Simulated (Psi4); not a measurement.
# CH3F (SMILES CF): M06-2X/def2-TZVPP

What is the energy change on altering one bond length of CH3F at M06-2X/def2-TZVPP? 

The results are computed with Psi4 1.11.

3 further runs of the same task are left out: 1 that didn't finish, 2 set aside as unsound or not needed.

**What was measured.**

From NIST CCCBDB, for the gas: dipole moment 1.85 D.

The runs below are set against these values where they give the same quantity.

### 1 Starting point

The species is CH3F (5 atoms), meant as a singlet with charge 0. SMILES: `CF`. The shape is that of a PBE0-D4/def2-TZVP optimisation.

Bond lengths: C1–F2 1.376 Å, C1–H3 1.092 Å, C1–H4 1.092 Å, C1–H5 1.092 Å. Angles: F2–C1–H3 109.1°, F2–C1–H4 109.1°, F2–C1–H5 109.1°, H3–C1–H4 109.9°, H3–C1–H5 109.9°, H4–C1–H5 109.9°.

### 2 Energy and forces at M06-2X/def2-TZVPP

File job.py:

```python
import psi4

psi4.set_memory(1600000000)
psi4.set_num_threads(1)
psi4.set_output_file('run.log', False)

m = psi4.geometry("""
0 1
C     -0.050700     0.032900     0.007800
F      1.094100    -0.710500    -0.168600
H     -0.918700    -0.626900    -0.058000
H     -0.104800     0.796000    -0.772000
H     -0.019800     0.508500     0.990700
symmetry c1
""")

options = {'basis': 'def2-TZVPP', 'puream': True, 'e_convergence': 1e-09, 'd_convergence': 1e-08, 'scf_type': 'pk', 'dft_radial_points': 99, 'dft_spherical_points': 590}
psi4.set_options(options)

E, wfn = psi4.gradient('m06-2x', return_wfn=True)
print('gradient / Eh bohr^-1')
print(E.np.round(6))
print(f'energy = {wfn.energy():.10f} Eh')
```

The run is started by

```bash
$ python job.py
```

run.log, cut to the lines that bear on the results:

```text
[...]
  Running in c1 symmetry.
[...]
  Nuclear repulsion =   37.451250055602642
[...]
  Multiplicity = 1
[...]
  Nalpha       = 9
  Nbeta        = 9
[...]
    Number of basis functions: 104
[...]
   @RKS iter   1:  -139.67688712197014   -4.17005e-01   3.69437e-03 ADIIS/DIIS
[...]
   @RKS iter   9:  -139.74321356941709   -1.03455e-11   5.98049e-09 DIIS
[...]
    Orbital Energies [Eh]
    ---------------------
    Doubly Occupied:
       1A    -25.225809     2A    -10.609247     3A     -1.336281
       4A     -0.798649     5A     -0.573608     6A     -0.573594
       7A     -0.570371     8A     -0.426569     9A     -0.426552
[...]
  @RKS Final Energy:  -139.74321356941709
   => Energetics <=
    Nuclear Repulsion Energy =             37.4512500556026424
    One-Electron Energy =                -266.5965599342599717
    Two-Electron Energy =                  97.5496427587582673
    DFT Exchange-Correlation Energy =      -8.1475464495180354
    Empirical Dispersion Energy =           0.0000000000000000
    VV10 Nonlocal Energy =                  0.0000000000000000
    Total Energy =                       -139.7432135694170938
[...]
 Multipole Moments:
 ------------------------------------------------------------------------------------
     Multipole            Electronic (a.u.)      Nuclear  (a.u.)        Total (a.u.)
 ------------------------------------------------------------------------------------
 L = 1.  Multiply by 2.5417464519 to convert [e a0] to [Debye]
 Dipole X            :          2.4594242           -3.0609235           -0.6014993
 Dipole Y            :         -1.5972630            1.9878344            0.3905714
 Dipole Z            :         -0.3789411            0.4716312            0.0926901
 Magnitude           :                                                    0.7231451
[...]
  -Total Gradient:
     Atom            X                  Y                   Z
    ------   -----------------  -----------------  -----------------
       1        0.002455659043    -0.001680047045    -0.000368697218
       2        0.000099553235    -0.000063490551    -0.000011865881
       3       -0.001871483733    -0.000971936214    -0.000077891420
       4       -0.000444985306     0.001629104054    -0.001387074124
       5       -0.000274391037     0.001071720315     0.001853933370
[...]
```

The script printed:

```text
Memory set to   1.490 GiB by Python driver.
  Threads set to 1 by Python driver.
gradient / Eh bohr^-1
[[ 2.456e-03 -1.680e-03 -3.690e-04]
 [ 1.000e-04 -6.300e-05 -1.200e-05]
 [-1.871e-03 -9.720e-04 -7.800e-05]
 [-4.450e-04  1.629e-03 -1.387e-03]
 [-2.740e-04  1.072e-03  1.854e-03]]
energy = -139.7432135694 Eh
```

It took 61 s on 1 thread of Intel Xeon Platinum 8259CL at 2.50GHz (Skylake/Cascade Lake), shared host; peak memory 0.69 GiB.

### 3 The distorted shape: the energy at M06-2X/def2-TZVPP

File job.inp:

```
memory 1.6 GB

molecule molecule1 {
  0 1
  C     -0.06514075    -0.37041845     0.45679594
  F      2.09821772    -1.77524085     0.12344825
  H     -1.70542303    -1.61725974     0.33245196
  H     -0.19804330     1.50422200    -1.45886857
  H     -0.00674821     0.52833530     2.31420775
  units bohr
  symmetry c1
  no_reorient
  no_com
}

set puream true
set e_convergence 1e-09
set d_convergence 1e-08
set scf_type pk
set dft_radial_points 99
set dft_spherical_points 590

result, w = energy("m06-2x/def2-TZVPP", return_wfn=True)
oeprop(w, "MULLIKEN_CHARGES", "MAYER_INDICES", "LOWDIN_CHARGES", title="M06-2X")
```

The run is started by

```bash
$ psi4 job.inp job.out -n 1
```

job.out, cut to the lines that bear on the results:

```text
[...]
  Running in c1 symmetry.
[...]
  Nuclear repulsion =   36.431437632319401
[...]
  Multiplicity = 1
[...]
  Nalpha       = 9
  Nbeta        = 9
[...]
    Number of basis functions: 104
[...]
   @RKS iter   1:  -139.63997054909103   -4.86937e-01   3.49325e-03 DIIS/ADIIS
[...]
   @RKS iter  10:  -139.70465092188118   -1.98952e-12   3.42034e-09 DIIS
[...]
    Orbital Energies [Eh]
    ---------------------
    Doubly Occupied:
       1A    -25.235169     2A    -10.639011     3A     -1.343441
       4A     -0.784365     5A     -0.579872     6A     -0.577215
       7A     -0.552163     8A     -0.432504     9A     -0.393576
[...]
  @RKS Final Energy:  -139.70465092188118
   => Energetics <=
    Nuclear Repulsion Energy =             36.4314376323194011
    One-Electron Energy =                -264.5232528460981598
    Two-Electron Energy =                  96.4905736901143030
    DFT Exchange-Correlation Energy =      -8.1034093982167033
    Empirical Dispersion Energy =           0.0000000000000000
    VV10 Nonlocal Energy =                  0.0000000000000000
    Total Energy =                       -139.7046509218811821
[...]
 Multipole Moments:
 ------------------------------------------------------------------------------------
     Multipole            Electronic (a.u.)      Nuclear  (a.u.)        Total (a.u.)
 ------------------------------------------------------------------------------------
 L = 1.  Multiply by 2.5417464519 to convert [e a0] to [Debye]
 Dipole X            :        -17.1581880           16.5829004           -0.5752875
 Dipole Y            :         18.0843262          -17.7843808            0.2999455
 Dipole Z            :         -4.8712514            5.0396010            0.1683496
 Magnitude           :                                                    0.6702721
[...]
  Mulliken Charges: (a.u.)
   Center  Symbol    Alpha    Beta     Spin     Total
       1     C     3.05578  3.05578  0.00000 -0.11156
       2     F     4.61413  4.61413  0.00000 -0.22826
       3     H     0.42955  0.42955  0.00000  0.14091
       4     H     0.47098  0.47098  0.00000  0.05803
       5     H     0.42956  0.42956  0.00000  0.14088
   Total alpha =  9.00000, Total beta =  9.00000, Total charge =  0.00000
  Lowdin Charges: (a.u.)
   Center  Symbol    Alpha    Beta     Spin     Total
       1     C     3.06323  3.06323  0.00000 -0.12647
[...]
```

Wall time 50 s (1 thread of Intel Xeon Platinum 8259CL at 2.50GHz (Skylake/Cascade Lake), shared host); peak memory 0.68 GiB.

### 4 Results

Level: M06-2X/def2-TZVPP.

| quantity | value |
| --- | --- |
| first shape: total energy | -139.74321 Eh |
| first shape: dipole moment | 1.84 D |
| first shape: HOMO energy | -11.61 eV |
| first shape: LUMO energy | 2.33 eV |
| first shape: HOMO–LUMO gap | 13.94 eV |
| first shape: largest force on an atom | 0.154 eV/Å |
| distorted shape: total energy | -139.70465 Eh |
| distorted shape: dipole moment | 1.70 D |
| distorted shape: HOMO energy | -10.71 eV |
| distorted shape: LUMO energy | 1.57 eV |
| distorted shape: HOMO–LUMO gap | 12.28 eV |
| energy change with the C1–H4 bond stretched from 1.092 to 1.420 Å | 1.049 eV |

In words: With the C1–H4 bond stretched from 1.092 to 1.420 Å the energy rises by 1.05 eV (101 kJ/mol). The first shape isn't relaxed at this level, so the change isn't measured from a minimum. The measured dipole moment is 1.85 D (NIST CCCBDB); the computed value is 0.01 D (0.6 %) too low. Mulliken charges (distorted shape) run from -0.23 on F2 to +0.14 on H3; they depend strongly on the basis.
